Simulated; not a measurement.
MgSe (rock salt, space group No. 225), the unnamed program at the PBEsol level (PAW), all energies at zero smearing, with the estimated change up to a 700 eV cutoff added, with one set of potentials and settings (totals compare only within such a set). Cell of 2 atoms (1 Mg, 1 Se): -7338.785 eV.

| element | reference phase | E (eV/atom) |
|---|---|---|
| Mg | P6_3/mmc, 2 atoms in the cell | -1912.0511 |
| Se | P3_121, 3 atoms in the cell | -5424.2079 |

Formation energy per atom, worked out: (-7338.785 − 1×(-1912.0511) − 1×(-5424.2079))/2 = -1.263 eV/atom (-122 kJ per mol of atoms), at 0 K, without zero-point energy or fitted corrections.

Measured, for comparison: ΔH_f (eV/atom) -1.52 [room temperature; 298 K; as given in Yubo Zhang, Daniil A. Kitchaev, Julia Yang et al., npj Computational Materials (2018), doi:10.1038/s41524-018-0065-z] against -1.26. The calculation is for a static lattice.

Space group Fm-3m (rock salt). Symmetry was held in the PBEsol relaxation. The volume moved by -30 % from the start of the relaxation. The references are the lowest solids computed at this level, not always the standard phases.

Potentials: the later of the program's two PAW sets.
